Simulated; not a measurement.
# C₄H₇NO: a spread of methods and bases, part 2 of 2

Gaussian basis; the settings change from run to run. The steps go on from the part before.

## (8) RPA/STO-3G

Set apart from the defaults: multiplicity 3, restricted open-shell orbitals, coordinates scaled by 1.05, high accuracy.

in.yaml

```yaml
crystal:
  periodic: [false, false, false]
  atoms:
    - {symbol: C, position_ang: [0.143983, -1.090344, -1.158682]}
    - {symbol: C, position_ang: [0.161137, -0.377977, 0.042796]}
    - {symbol: C, position_ang: [1.011785, -0.794104, 1.289707]}
    - {symbol: C, position_ang: [-0.770345, 0.871386, 0.268371]}
    - {symbol: N, position_ang: [-1.074693, 1.649293, -0.887431]}
    - {symbol: O, position_ang: [-1.235974, 1.151298, 1.422342]}
    - {symbol: H, position_ang: [0.784020, -2.021660, -1.298509]}
    - {symbol: H, position_ang: [-0.534689, -0.799552, -2.024783]}
    - {symbol: H, position_ang: [1.600731, -1.754320, 1.086923]}
    - {symbol: H, position_ang: [1.746852, 0.038961, 1.580315]}
    - {symbol: H, position_ang: [0.323999, -0.948830, 2.193820]}
    - {symbol: H, position_ang: [-0.508691, 1.551746, -1.770025]}
    - {symbol: H, position_ang: [-1.648106, 2.524094, -0.744833]}
basis:
  gaussian: {orbitals: STO-3G}
magnetization: {spin_polarized: false, initial_magnetization: 2}
hamiltonian: {xc: {name: HF}}
correlation: {method: rpa}
accuracy: high
```

The run is started by

```
> dft run in.yaml --threads 4 --pin off --events-out ev --progress --plain --max-ram 10444MiB
```

Standard output:

```text
Functional definition: HF
  name "HF"
  cite "Fock, Z. Phys. 61, 126 (1930) doi:10.1007/BF01340294"
  parent pbe
  exchange = exact_x
  correlation = 0
810 factors; integrals over basis functions are off by at most 4.5e-9 eV
mean field evaluation 1: about -7641.3592 eV, gradient 3.5e1 eV
mean field evaluation 2: about -7641.6354 eV, gradient 3.5e1 eV
mean field evaluation 4: about -7646.6421 eV, gradient 1.6e1 eV
mean field evaluation 8: about -7648.7653 eV, gradient 3.4e-1 eV
mean field evaluation 16: about -7648.7611 eV, gradient 4.4e-7 eV
mean field evaluation 32: about -7649.2922 eV, gradient 2.7e-1 eV
mean field -7649.27880630 eV, -281.1058112641 hartree, gradient 2.6e-8 eV, S^2 2.000000; 8 other end points of the search recorded, 0 dependent functions left out
mean field evaluation 64: about -7644.7984 eV, gradient 2.5e1 eV
mean field evaluation 96: about -7649.9193 eV, gradient 1.2e0 eV
mean field evaluation 128: about -7649.4113 eV, gradient 1.6e0 eV
6 core orbitals not correlated: weight in the atoms' cores, before any rotation towards them, 1.000 or more for the frozen orbitals, at most 0.000 for the correlated occupied ones
reference -7649.27880630 eV, -281.1058112641 hartree; 18, 16 occupied and 13, 15 virtual orbitals, 810 factors
Total energy: -7659.10307061 eV, -281.4668463182 hartree
```

Run time: 1.6 s. Hardware: 4 threads of Arm Neoverse V1, shared host.

## (9) r2SCAN0/def2-TZVPP

Set apart from the defaults: charge -1, multiplicity 2, D3(BJ) dispersion, the search for lower states set to full.

in.yaml

```yaml
crystal:
  periodic: [false, false, false]
  atoms:
    - {symbol: C, position_ang: [0.137126, -1.038423, -1.103506]}
    - {symbol: C, position_ang: [0.153464, -0.359978, 0.040759]}
    - {symbol: C, position_ang: [0.963604, -0.756289, 1.228292]}
    - {symbol: C, position_ang: [-0.733662, 0.829892, 0.255591]}
    - {symbol: N, position_ang: [-1.023517, 1.570755, -0.845172]}
    - {symbol: O, position_ang: [-1.177118, 1.096474, 1.354612]}
    - {symbol: H, position_ang: [0.746685, -1.925390, -1.236675]}
    - {symbol: H, position_ang: [-0.509228, -0.761478, -1.928365]}
    - {symbol: H, position_ang: [1.524506, -1.670781, 1.035165]}
    - {symbol: H, position_ang: [1.663669, 0.037106, 1.505062]}
    - {symbol: H, position_ang: [0.308571, -0.903648, 2.089352]}
    - {symbol: H, position_ang: [-0.484468, 1.477853, -1.685738]}
    - {symbol: H, position_ang: [-1.569625, 2.403899, -0.709365]}
basis:
  gaussian: {orbitals: def2-TZVPP}
total_charge: -1
magnetization: {spin_polarized: true, initial_magnetization: 1}
hamiltonian: {xc: {name: r2SCAN0}, dispersion: d3bj}
scf: {lower_state_search: full}
```

The command is unchanged.

Standard output:

```text
Warning: the engine holds no damping parameters fitted to this dispersion correction and functional, so the run takes those fitted to r2scan0 beside the three-body term, which d3bj leaves out (hamiltonian.dispersion, under Limitations)
Functional definition: r2SCAN0
  name "r2SCAN0"
  cite "Bursch, Neugebauer, Ehlert & Grimme, J. Chem. Phys. 156, 134105 (2022) doi:10.1063/5.0086040"
  cite "Furness, Kaplan, Ning, Perdew & Sun, J. Phys. Chem. Lett. 11, 8208 (2020) doi:10.1021/acs.jpclett.0c02405"
  cite "Furness, Kaplan, Ning, Perdew & Sun, J. Phys. Chem. Lett. 11, 9248 (2020) doi:10.1021/acs.jpclett.0c03077"
  parent r2scan
  parameter a = 0.25
  parameter k0 = 0.174
  parameter k1 = 0.065
  parameter a1 = 4.9479
  exchange = (1 - a)*r2scan_x(k0 = k0, k1 = k1, a1 = a1) + a*exact_x
  correlation = r2scan_c
1439 factors; their error is unknown
mean field evaluation 1: about -7788.0079 eV, gradient 4.3e1 eV
mean field evaluation 2: about -7784.1811 eV, gradient 5.0e1 eV
mean field evaluation 4: about -7795.8786 eV, gradient 3.1e0 eV
mean field evaluation 8: about -7795.9299 eV, gradient 1.5e-1 eV
mean field evaluation 16: about -7795.9421 eV, gradient 1.7e-3 eV
mean field evaluation 32: about -7793.8906 eV, gradient 3.9e0 eV
mean field evaluation 64: about -7697.3476 eV, gradient 1.1e2 eV
mean field evaluation 96: about -7795.8494 eV, gradient 3.8e0 eV
mean field -7795.94205735 eV, -286.4955863281 hartree, gradient 3.0e-5 eV, S^2 0.756952; 5 other end points of the search recorded, 0 dependent functions left out
reference -7795.94206842 eV, -286.4955867353 hartree; 24, 23 occupied and 260, 261 virtual orbitals, 1439 factors
Total energy: -7796.03101777 eV, -286.4988555636 hartree
```

It took 35 s on 4 threads of Arm Neoverse V1, shared host; peak memory 1.1 GiB.

⟨S²⟩ 0.757.

## (10) SVWN5/STO-3G

Set apart from the defaults: atoms shaken by 0.03 Å, a point charge of 2.00 e beside it.

in.yaml

```yaml
crystal:
  periodic: [false, false, false]
  atoms:
    - {symbol: C, position_ang: [0.145689, -1.062607, -1.081498]}
    - {symbol: C, position_ang: [0.154676, -0.361508, 0.034971]}
    - {symbol: C, position_ang: [0.971454, -0.706204, 1.265266]}
    - {symbol: C, position_ang: [-0.672361, 0.805115, 0.260849]}
    - {symbol: N, position_ang: [-1.001368, 1.571496, -0.829449]}
    - {symbol: O, position_ang: [-1.165468, 1.149368, 1.352998]}
    - {symbol: H, position_ang: [0.764352, -1.957621, -1.281663]}
    - {symbol: H, position_ang: [-0.486449, -0.726213, -1.907025]}
    - {symbol: H, position_ang: [1.467368, -1.717329, 1.055053]}
    - {symbol: H, position_ang: [1.626074, 0.072661, 1.558585]}
    - {symbol: H, position_ang: [0.298398, -0.976748, 2.071162]}
    - {symbol: H, position_ang: [-0.498076, 1.523926, -1.722598]}
    - {symbol: H, position_ang: [-1.547978, 2.403086, -0.693617]}
basis:
  gaussian: {orbitals: STO-3G, point_charges: [{charge: 2.00, position_ang: [4.669, 0.590, -0.754]}]}
hamiltonian: {xc: {name: SVWN5}}
output: {forces: true}
```

The command is unchanged.

Standard output:

```text
Functional definition: SVWN5
  name "SVWN5"
  cite "Dirac, Proc. Camb. Phil. Soc. 26, 376 (1930) doi:10.1017/S0305004100016108"
  cite "Slater, Phys. Rev. 81, 385 (1951) doi:10.1103/PhysRev.81.385"
  cite "Vosko, Wilk & Nusair, Can. J. Phys. 58, 1200 (1980) doi:10.1139/p80-159"
  exchange = slater_x
  correlation = vwn5_c
522 factors; integrals over basis functions are off by at most 4.3e-5 eV
mean field evaluation 1: about -7629.6970 eV, gradient 2.4e1 eV
mean field evaluation 2: about -7596.9189 eV, gradient 1.1e2 eV
mean field evaluation 4: about -7630.8721 eV, gradient 1.3e1 eV
mean field evaluation 8: about -7631.2055 eV, gradient 3.6e-1 eV
mean field evaluation 16: about -7631.2060 eV, gradient 2.2e-5 eV
mean field -7631.20599092 eV, -280.4416475492 hartree, gradient 2.2e-5 eV, S^2 0.000000; 0 other end points of the search recorded, 0 dependent functions left out
the calculation of the forces begins
reference -7631.20601498 eV, -280.4416484335 hartree; 23, 23 occupied and 14, 14 virtual orbitals, 522 factors
Total energy: -7631.20601498 eV, -280.4416484335 hartree
Atom 0 at     0.145689    -1.062607    -1.081498 Å, force     0.438623    -0.776721    -1.665116 eV/Å
Atom 1 at     0.154676    -0.361508     0.034971 Å, force     1.768654    -0.799212     1.213506 eV/Å
Atom 2 at     0.971454    -0.706204     1.265266 Å, force    -0.298897    -4.081577    -1.735002 eV/Å
Atom 3 at    -0.672361     0.805115     0.260849 Å, force    -1.705817     1.700476     0.704194 eV/Å
Atom 4 at    -1.001368     1.571496    -0.829449 Å, force     0.960973    -0.455864    -2.414483 eV/Å
Atom 5 at    -1.165468     1.149368     1.352998 Å, force    -0.199525    -0.212013     2.259891 eV/Å
Atom 6 at     0.764352    -1.957621    -1.281663 Å, force    -0.256441     0.111745     0.295796 eV/Å
Atom 7 at    -0.486449    -0.726213    -1.907025 Å, force    -0.244254    -0.118598    -0.245857 eV/Å
Atom 8 at     1.467368    -1.717329     1.055053 Å, force     0.080967     1.630095     0.329211 eV/Å
Atom 9 at     1.626074     0.072661     1.558585 Å, force     1.204805     1.208811     0.694648 eV/Å
Atom 10 at     0.298398    -0.976748     2.071162 Å, force    -0.617882     0.492399     0.810672 eV/Å
Atom 11 at    -0.498076     1.523926    -1.722598 Å, force     0.200883    -0.191269    -0.781071 eV/Å
Atom 12 at    -1.547978     2.403086    -0.693617 Å, force    -1.250406     1.539104     0.465282 eV/Å
Dipole moment:    -0.007544     0.122257    -0.433617 e Å
```

Run time: 0.55 s. Hardware: 4 threads of Arm Neoverse V1, shared host.

Largest force 4.445 eV/Å, dipole 2.16 D.

## (11) All runs side by side

```
             level  charge  multiplicity               geometry  functions  energy (eV)    time
  revPBE/def2-TZVP       0             3                relaxed        228    -7796.877    31 s
       MP2/pcseg-2       0             1                 scaled        278    -7769.184    19 s
 wB97X/aug-cc-pVDZ       0             1                relaxed        201    -7798.228    17 s
   wB97/def2-TZVPD       0             1                relaxed        288    -7800.842   9.5 s
wB97X-V/def2-TZVPD       0             1  relaxed, point charge        288    -7800.148    14 s
     revPBE0/6-31G       0             1  relaxed, point charge         68    -7793.701  0.85 s
        RPA/STO-3G       0             3                 scaled         37    -7659.103   1.6 s
r2SCAN0/def2-TZVPP      -1             2                relaxed        284    -7796.031    35 s
      SVWN5/STO-3G       0             1   shaken, point charge         37    -7631.206  0.55 s
```

## (12) Outcome

This closing draws on all 2 parts.

| quantity | value |
| --- | --- |
| runs | 9 |
| quickest | SVWN5/STO-3G, 0.55 s |
| slowest | r2SCAN0/def2-TZVPP, 35 s |
| spread of total energies, same state and geometry | 2.6 eV |

In words: r2SCAN0/def2-TZVPP took 63 times as long as SVWN5/STO-3G. The jobs differ in tasks and options as well as level. Total energies at one charge and spin differ by 3 eV between levels, so only differences within one level mean anything. At the PBE0-D4/def2-TZVP geometry and in the same state, runs without warnings or point charges leave forces up to 0.62 eV/Å (wB97X/aug-cc-pVDZ), against 11.7 eV/Å where the atoms were moved.
